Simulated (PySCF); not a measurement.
PySCF input (MN15/def2-TZVPD):

```python
from pyscf import gto, scf, dft

mol = gto.M(
    atom='''
    C    -0.50076219   -0.28146886    0.18228277
    N     0.63541505    0.21282904   -0.13431407
    H    -1.44333219    0.19900991   -0.15349818
    ''',
    basis='def2-tzvpd',
    charge=0,
    spin=2,
    verbose=4,
)

mf = dft.UKS(mol, xc='mn15').density_fit(auxbasis='def2-universal-jkfit')
mf.grids.level = 4
mf.conv_tol = 1e-9
mf.max_cycle = 100
mf.max_memory = 1500
mf.kernel()
if not mf.converged:
    mf = mf.newton()
    mf.kernel(mf.make_rdm1())
for _ in range(2):
    mo, _, stable, _ = mf.stability(return_status=True)
    if stable:
        break
    mf.kernel(mf.make_rdm1(mo, mf.mo_occ))
mf.analyze()
```

Output:

```
PySCF version 2.14.0

[INPUT] verbose = 4
[INPUT] num. atoms = 3
[INPUT] num. electrons = 14
[INPUT] charge = 0
[INPUT] spin (= nelec alpha-beta = 2S) = 2
[INPUT] symmetry False subgroup None
[INPUT] Mole.unit = angstrom
[INPUT] Symbol           X                Y                Z      unit          X                Y                Z       unit  Magmom
[INPUT]  1 C     -0.500762190000  -0.281468860000   0.182282770000 AA   -0.946303392637  -0.531899057994   0.344464512527 Bohr   0.0
[INPUT]  2 N      0.635415050000   0.212829040000  -0.134314070000 AA    1.200760419927   0.402188596954  -0.253816806976 Bohr   0.0
[INPUT]  3 H     -1.443332190000   0.199009910000  -0.153498180000 AA   -2.727502545869   0.376074225974  -0.290069520819 Bohr   0.0

nuclear repulsion = 22.021534702805
number of shells = 31
number of NR pGTOs = 115
number of NR cGTOs = 83
basis = def2-tzvpd
ecp = {}

******** <class 'pyscf.df.df_jk.DFUKS'> ********
method = DFUKS
initial guess = minao
damping factor = 0
level_shift factor = 0
DIIS = <class 'pyscf.scf.diis.CDIIS'>
diis_start_cycle = 1
diis_space = 8
diis_damp = 0
SCF conv_tol = 1e-09
SCF conv_tol_grad = None
SCF max_cycles = 100
direct_scf = False
number electrons alpha = 8  beta = 6
XC library pyscf.dft.libxc version 7.1.2
    S. Lehtola, C. Steigemann, M. J. T. Oliveira, and M. A. L. Marques,  SoftwareX 7, 1–5 (2018)
XC functionals = mn15
    H. S. Yu, X. He, S. L. Li, and D. G. Truhlar,  Chem. Sci. 7, 5032–5051 (2016)
    H. S. Yu, X. He, S. L. Li, and D. G. Truhlar,  Chem. Sci. 7, 5032–5051 (2016)
radial grids:
    Treutler-Ahlrichs [JCP 102, 346 (1995); DOI:10.1063/1.469408] (M4) radial grids

becke partition: Becke, JCP 88, 2547 (1988); DOI:10.1063/1.454033
pruning grids: <function nwchem_prune>
grids dens level: 4
symmetrized grids: False
atomic radii adjust function: <function treutler_atomic_radii_adjust>
small_rho_cutoff = 0
Set gradient conv threshold to 3.16228e-05
tot grids = 72192
******** <class 'pyscf.df.df.DF'> ********
auxbasis = def2-universal-jkfit
init E= -93.1911870365934
  alpha nocc = 8  HOMO = -0.116212133918243  LUMO = -0.0394482427861789
  beta  nocc = 6  HOMO = -0.342322281145898  LUMO = -0.330565826968717

WARN: HOMO -0.116212133918243 >= LUMO -0.330565826968717

cycle= 1 E= -93.1459667592507  delta_E= 0.0452  |g|= 0.178  |ddm|= 0.998
[...]
  beta  nocc = 6  HOMO = -0.38815336836953  LUMO = -0.179403068314848
  HOMO = -0.259226753351  LUMO = -0.179403068315  gap/eV = 2.17211
Extra cycle  E= -93.1689550766205  delta_E= 1.31e-12  |g|= 8.11e-06  |ddm|= 1.03e-05
converged SCF energy = -93.1689550766205  <S^2> = 2.0028068  2S+1 = 3.0018706
uhf_internal: lowest eigs of H = [0.03492312 0.13908518 0.19710287]
<class 'pyscf.df.df_jk.DFUKS'> wavefunction is stable in the internal stability analysis
**** SCF Summaries ****
Total Energy =                         -93.168955076620549
Nuclear Repulsion Energy =              22.021534702805024
One-electron Energy =                 -168.779532597238585
Two-electron Energy =                   53.589042817813016
Two-electron Coulomb Energy =           65.998434069907802
DFT Exchange-Correlation Energy =      -12.409391252094787
HOMO-LUMO gap [eV] =                     2.172113107051092
**** MO energy ****
                             alpha | beta                alpha | beta
MO #1   energy= -14.1631133764013  | -14.1506392400002  occ= 1 | 1
MO #2   energy= -10.146452319634   | -10.1392818698462  occ= 1 | 1
MO #3   energy= -0.979059347453333 | -0.919196476120835 occ= 1 | 1
MO #4   energy= -0.641251245166611 | -0.592712429952186 occ= 1 | 1
MO #5   energy= -0.486918785154799 | -0.428601803802128 occ= 1 | 1
MO #6   energy= -0.445764259569619 | -0.38815336836953  occ= 1 | 1
MO #7   energy= -0.415062389304941 | -0.179403068314848 occ= 1 | 0
MO #8   energy= -0.25922675335076  | 0.00190953580602337 occ= 1 | 0
MO #9   energy= -0.0182091716988459 | 0.00581914639382532 occ= 0 | 0
MO #10  energy= 0.0595543705855057 | 0.0749640006460162 occ= 0 | 0
MO #11  energy= 0.114786475056372  | 0.127996135679894  occ= 0 | 0
MO #12  energy= 0.132608588468942  | 0.166810857928326  occ= 0 | 0
MO #13  energy= 0.197339673099328  | 0.203226682273     occ= 0 | 0
MO #14  energy= 0.203301000830841  | 0.214053834097418  occ= 0 | 0
MO #15  energy= 0.21305878915066   | 0.240796567226134  occ= 0 | 0
MO #16  energy= 0.222853374684937  | 0.24590997942005   occ= 0 | 0
MO #17  energy= 0.23792626186552   | 0.270116006300789  occ= 0 | 0
MO #18  energy= 0.266618092152753  | 0.280281400940681  occ= 0 | 0
MO #19  energy= 0.280177920740327  | 0.2931400705302    occ= 0 | 0
MO #20  energy= 0.336375459197781  | 0.351635308006097  occ= 0 | 0
MO #21  energy= 0.340414369604272  | 0.366091999024272  occ= 0 | 0
MO #22  energy= 0.360818333450953  | 0.39954133255463   occ= 0 | 0
MO #23  energy= 0.382704419771868  | 0.40709257009133   occ= 0 | 0
MO #24  energy= 0.401646740041301  | 0.432663446379222  occ= 0 | 0
MO #25  energy= 0.429791141223572  | 0.448594240729299  occ= 0 | 0
MO #26  energy= 0.445120277518464  | 0.451472803976297  occ= 0 | 0
MO #27  energy= 0.481610510586351  | 0.49249293109551   occ= 0 | 0
MO #28  energy= 0.491629660530196  | 0.511397123257068  occ= 0 | 0
MO #29  energy= 0.545540214258722  | 0.567567302177729  occ= 0 | 0
MO #30  energy= 0.623365968555639  | 0.634903380156423  occ= 0 | 0
MO #31  energy= 0.667520305333312  | 0.673680359887147  occ= 0 | 0
MO #32  energy= 0.705562623423674  | 0.711937458724673  occ= 0 | 0
MO #33  energy= 0.714005926014146  | 0.718908529407638  occ= 0 | 0
MO #34  energy= 0.731593753346861  | 0.787217821252419  occ= 0 | 0
MO #35  energy= 0.806127965108193  | 0.833700284476508  occ= 0 | 0
MO #36  energy= 0.840906985204634  | 0.858166985432918  occ= 0 | 0
MO #37  energy= 0.858677726889844  | 0.915529464680226  occ= 0 | 0
MO #38  energy= 0.947598492243891  | 0.9769674401768    occ= 0 | 0
MO #39  energy= 1.0345693362104    | 1.08888755343565   occ= 0 | 0
MO #40  energy= 1.15481145451234   | 1.1784830360078    occ= 0 | 0
MO #41  energy= 1.33395808125274   | 1.38489778329559   occ= 0 | 0
MO #42  energy= 1.34713792194081   | 1.40676502340166   occ= 0 | 0
MO #43  energy= 1.4438638633869    | 1.46134267908064   occ= 0 | 0
MO #44  energy= 1.45404789821326   | 1.52523334280636   occ= 0 | 0
MO #45  energy= 1.48124215431437   | 1.57273044300464   occ= 0 | 0
MO #46  energy= 1.56760691600492   | 1.61222816919916   occ= 0 | 0
MO #47  energy= 1.66454037668712   | 1.67430544995706   occ= 0 | 0
MO #48  energy= 1.75097787961974   | 1.74809410304092   occ= 0 | 0
MO #49  energy= 1.89074803553963   | 1.88762941423554   occ= 0 | 0
MO #50  energy= 1.90431398394204   | 1.91015103431887   occ= 0 | 0
MO #51  energy= 2.02777169024665   | 2.07660793733827   occ= 0 | 0
MO #52  energy= 2.26616791848867   | 2.24015318976442   occ= 0 | 0
MO #53  energy= 2.32251275646891   | 2.31578926809702   occ= 0 | 0
MO #54  energy= 2.35277106692357   | 2.39888557987584   occ= 0 | 0
MO #55  energy= 2.38759456017864   | 2.47687787543066   occ= 0 | 0
MO #56  energy= 2.56571171601666   | 2.60682123525628   occ= 0 | 0
MO #57  energy= 2.56735791087093   | 2.67689507976888   occ= 0 | 0
MO #58  energy= 2.68544605117976   | 2.79423174678717   occ= 0 | 0
MO #59  energy= 2.79003232112704   | 2.82240461691779   occ= 0 | 0
MO #60  energy= 2.89852107344518   | 2.8844886864202    occ= 0 | 0
MO #61  energy= 2.90943594424234   | 2.99013091739983   occ= 0 | 0
MO #62  energy= 2.94309571179849   | 3.02255236989816   occ= 0 | 0
MO #63  energy= 2.9985089104628    | 3.07841629089059   occ= 0 | 0
MO #64  energy= 3.11005529532137   | 3.08710942259368   occ= 0 | 0
MO #65  energy= 3.20417819269601   | 3.24523160468053   occ= 0 | 0
MO #66  energy= 3.26021766323454   | 3.40298076438281   occ= 0 | 0
MO #67  energy= 3.45442258892042   | 3.43742617708664   occ= 0 | 0
MO #68  energy= 3.69100403770159   | 3.70305787002808   occ= 0 | 0
MO #69  energy= 3.77689304560844   | 3.85079095288739   occ= 0 | 0
MO #70  energy= 3.79724350224984   | 3.89371607819167   occ= 0 | 0
MO #71  energy= 3.99517047896431   | 4.01012223649528   occ= 0 | 0
MO #72  energy= 4.18758898279385   | 4.22503943060559   occ= 0 | 0
MO #73  energy= 4.39555004173664   | 4.4290752611729    occ= 0 | 0
MO #74  energy= 4.50387269065634   | 4.58311157404908   occ= 0 | 0
MO #75  energy= 4.53295614237908   | 4.59589757126979   occ= 0 | 0
MO #76  energy= 4.66077622227682   | 4.61014519434696   occ= 0 | 0
MO #77  energy= 4.69924429449801   | 4.78468002309679   occ= 0 | 0
MO #78  energy= 5.05710487093178   | 5.03364322574629   occ= 0 | 0
MO #79  energy= 5.10480206158896   | 5.08005359059299   occ= 0 | 0
MO #80  energy= 5.14479778237071   | 5.13864703441166   occ= 0 | 0
MO #81  energy= 5.33631257332824   | 5.28858886228551   occ= 0 | 0
MO #82  energy= 21.3690442179498   | 21.4037029623749   occ= 0 | 0
MO #83  energy= 30.6710770551935   | 30.7212354549554   occ= 0 | 0

To work with the spin densities directly, `use mulliken_meta_spin()` only printing them here.

 ** Mulliken spin pop alpha/beta on meta-lowdin orthogonal AOs **
 ** Mulliken Spin Density (per AO)  **
spin_pop of  0 C 1s       -0.00000
spin_pop of  0 C 2s        0.19092
spin_pop of  0 C 3s        0.00635
spin_pop of  0 C 4s        0.00005
spin_pop of  0 C 5s       -0.00002
spin_pop of  0 C 6s       -0.00000
spin_pop of  0 C 2px       0.00803
spin_pop of  0 C 2py       0.49165
spin_pop of  0 C 2pz       0.21725
spin_pop of  0 C 3px       0.00037
spin_pop of  0 C 3py       0.00048
spin_pop of  0 C 3pz       0.00021
spin_pop of  0 C 4px       0.00003
spin_pop of  0 C 4py       0.00009
spin_pop of  0 C 4pz      -0.00001
spin_pop of  0 C 3dxy      0.00050
```
